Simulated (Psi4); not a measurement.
# B3LYP/6-31G(d) (spherical functions) run of C3H4 (cyclopropene)

Aim: the vertical ionisation energy of C3H4 (cyclopropene) at B3LYP/6-31G* (spherical functions), from 2 runs. 

The calculation is run with Psi4 1.11.

1 further run of the same task is left out (set aside as unsound or not needed). Runs told in other sessions of the task aren't counted.

**Measured values to compare with.**

NIST CCCBDB quotes, for the gas: dipole moment 0.45 D.

How close the calculation comes is told below.

## 1. Starting point

The species is C3H4 (7 atoms), meant as a singlet with charge 0. SMILES: `C1=CC1`. Geometry: relaxed at PBE0-D4/def2-TZVP.

Bond lengths: C1–C2 1.287 Å, C1–C3 1.498 Å, C2–C3 1.498 Å, C1–H4 1.076 Å, C2–H5 1.076 Å, C3–H6 1.091 Å, C3–H7 1.091 Å. Some angles: C1–C2–C3 64.6°, C2–C1–C3 64.6°, C1–C3–C2 50.9°, C1–C2–H5 149.8°, C3–C2–H5 145.6°, C2–C1–H4 149.8°, C3–C1–H4 145.6°, C1–C3–H6 119.6°, C1–C3–H7 119.6°, C2–C3–H6 119.6°.

## 2. The energy at B3LYP/6-31G(d) (spherical functions)

Input file c3h4.xyz:

```xyz
7
C3H4
C     -0.752090    -0.248530    -0.376670
C      0.214970     0.558440    -0.641260
C      0.341100    -0.196810     0.646440
H     -1.695090    -0.691520    -0.647080
H      0.670660     1.282600    -1.294370
H      0.170440     0.318020     1.592540
H      1.050010    -1.022200     0.720390
```

Input file c3h4_ase.py:

```python
import numpy as np
from ase.calculators.psi4 import Psi4
from ase.io import read

mol = read('c3h4.xyz')
calc = Psi4(atoms=mol, method='b3lyp', basis='6-31G*', memory='2200MB', num_threads=1, charge=0, multiplicity=1, label='c3h4')
calc.psi4.set_options({'puream': True, 'e_convergence': 1e-09, 'd_convergence': 1e-08, 'scf_type': 'pk', 'dft_radial_points': 99, 'dft_spherical_points': 590})
mol.calc = calc

print(f'energy: {mol.get_potential_energy():.6f} eV')
```

Started as:

```console
$ python c3h4_ase.py
```

c3h4.dat, shortened:

```text
[...]
  Running in c1 symmetry.
[...]
  Nuclear repulsion =   64.112493711741223
[...]
  Multiplicity = 1
[...]
  Nalpha       = 11
  Nbeta        = 11
[...]
    Number of basis functions: 50
[...]
   @RKS iter   1:  -116.40236123854169   -1.08000e-01   1.21983e-02 ADIIS/DIIS
[...]
   @RKS iter  10:  -116.61658894394827   -8.14282e-12   4.66682e-09 DIIS
[...]
    Orbital Energies [Eh]
    ---------------------
    Doubly Occupied:
       1A    -10.191529     2A    -10.190356     3A    -10.185488
       4A     -0.868032     5A     -0.595550     6A     -0.562009
       7A     -0.502049     8A     -0.432093     9A     -0.343291
      10A     -0.291661    11A     -0.247876
[...]
  @RKS Final Energy:  -116.61658894394827
   => Energetics <=
    Nuclear Repulsion Energy =             64.1124937117412230
    One-Electron Energy =                -282.3078796951808727
    Two-Electron Energy =                 115.9411787650780497
    DFT Exchange-Correlation Energy =     -14.3623817255866797
    Empirical Dispersion Energy =           0.0000000000000000
    VV10 Nonlocal Energy =                  0.0000000000000000
    Total Energy =                       -116.6165889439482726
[...]
 Multipole Moments:
 ------------------------------------------------------------------------------------
     Multipole            Electronic (a.u.)      Nuclear  (a.u.)        Total (a.u.)
 ------------------------------------------------------------------------------------
 L = 1.  Multiply by 2.5417464519 to convert [e a0] to [Debye]
 Dipole X            :         -0.4786107            0.3856001           -0.0930106
 Dipole Y            :          0.2761511           -0.2224843            0.0536668
 Dipole Z            :         -0.9070320            0.7307669           -0.1762652
 Magnitude           :                                                    0.2063989
[...]
```

On the terminal:

```text
energy: -3173.299019 eV
```

Wall time 8.4 s (1 thread of Intel Xeon Platinum 8375C at 2.90GHz (Ice Lake), shared host); peak memory 0.8 GiB.

## 3. The doublet cation at the same level

Input file calc.inp:

```
memory 2200 mb

molecule geom {
  1 2
  C
  C 1 R2
  C 2 R3 1 A3
  H 1 R4 2 A4 3 D4
  H 2 R5 1 A5 4 D5
  H 3 R6 2 A6 5 D6
  H 3 R7 6 A7 2 D7

  R2 = 1.287017
  R3 = 1.49816
  A3 = 64.56227
  R4 = 1.076388
  A4 = 149.84639
  D4 = 179.99948
  R5 = 1.076389
  A5 = 149.8456
  D5 = -0.0005
  R6 = 1.090541
  A6 = 119.63783
  D6 = 74.29434
  R7 = 1.090546
  A7 = 113.59079
  D7 = 150.38344
  units angstrom
  symmetry c1
  no_reorient
  no_com
}

set basis 6-31G*
set reference uks
set puream true
set e_convergence 1e-09
set d_convergence 1e-08
set scf_type pk
set dft_radial_points 99
set dft_spherical_points 590
set maxiter 100

e_tot, wfn = energy("b3lyp", return_wfn=True)
oeprop(wfn, "MULLIKEN_CHARGES", "MAYER_INDICES", "LOWDIN_CHARGES")
print_variables()
```

Started as:

```console
$ psi4 -n 1 calc.inp calc.out
```

calc.out, shortened:

```text
[...]
  Running in c1 symmetry.
[...]
  Nuclear repulsion =   64.112494693550431
[...]
  Multiplicity = 2
[...]
  Nalpha       = 11
  Nbeta        = 10
[...]
    Number of basis functions: 50
[...]
   @UKS iter   1:  -116.18298543507582    1.11375e-01   7.65764e-03 ADIIS/DIIS
[...]
   @UKS iter  11:  -116.26362907935061   -1.87583e-12   9.82338e-09 DIIS
[...]
   @S^2 Observed:                7.525257400E-01
[...]
  @UKS Final Energy:  -116.26362907935061
   => Energetics <=
    Nuclear Repulsion Energy =             64.1124946935504312
    One-Electron Energy =                -275.7125252389226944
    Two-Electron Energy =                 109.4322265948601540
    DFT Exchange-Correlation Energy =     -14.0958251288385075
    Empirical Dispersion Energy =           0.0000000000000000
    VV10 Nonlocal Energy =                  0.0000000000000000
    Total Energy =                       -116.2636290793506078
  UHF NO Occupations:
  HONO-2 :    9  A 1.9997334
  HONO-1 :   10  A 1.9995564
[...]
 Multipole Moments:
 ------------------------------------------------------------------------------------
     Multipole            Electronic (a.u.)      Nuclear  (a.u.)        Total (a.u.)
 ------------------------------------------------------------------------------------
 L = 1.  Multiply by 2.5417464519 to convert [e a0] to [Debye]
 Dipole X            :         -0.0000006            0.0000029            0.0000023
 Dipole Y            :          0.9850236           -0.8556909            0.1293327
 Dipole Z            :         -0.0000058            0.0000048           -0.0000010
 Magnitude           :                                                    0.1293327
[...]
  Mulliken Charges: (a.u.)
   Center  Symbol    Alpha    Beta     Spin     Total
       1     C     3.17120  2.75767  0.41352  0.07113
       2     C     3.17120  2.75767  0.41352  0.07113
       3     C     3.17122  3.19545 -0.02424 -0.36667
       4     H     0.34738  0.36272 -0.01534  0.28989
       5     H     0.34738  0.36272 -0.01534  0.28989
       6     H     0.39581  0.28188  0.11393  0.32231
       7     H     0.39581  0.28188  0.11394  0.32231
   Total alpha = 11.00000, Total beta = 10.00000, Total charge =  1.00000
  Lowdin Charges: (a.u.)
[...]
```

Run time: 14 s. Hardware: 1 thread of Intel Xeon Platinum 8375C at 2.90GHz (Ice Lake), shared host; peak memory 0.79 GiB.

## 4. What came out

Level: B3LYP/6-31G* (spherical functions).

| quantity | value |
| --- | --- |
| singlet C3H4: total energy | -116.61659 Eh |
| singlet C3H4: dipole moment | 0.52 D |
| singlet C3H4: HOMO energy | -6.75 eV |
| singlet C3H4: LUMO energy | 0.51 eV |
| singlet C3H4: HOMO–LUMO gap | 7.26 eV |
| doublet cation: total energy | -116.26363 Eh |
| doublet cation: HOMO energy (highest over α and β) | -15.56 eV |
| doublet cation: LUMO energy (lowest over α and β) | -12.46 eV |
| doublet cation: ⟨S²⟩ | 0.753 |
| vertical ionisation energy (to the doublet cation) | 9.605 eV |

What this shows: Removing an electron at fixed nuclei costs 9.60 eV (927 kJ/mol). −ε(HOMO) before ionisation, 6.75 eV, is 2.86 eV below this ionisation energy. At B3LYP/6-31G*: Experiment gives 0.45 D for the dipole moment (NIST CCCBDB), so the computed value is 0.07 D (17 %) too high. Mulliken charges (doublet cation) run from -0.37 on C3 to +0.32 on H6.
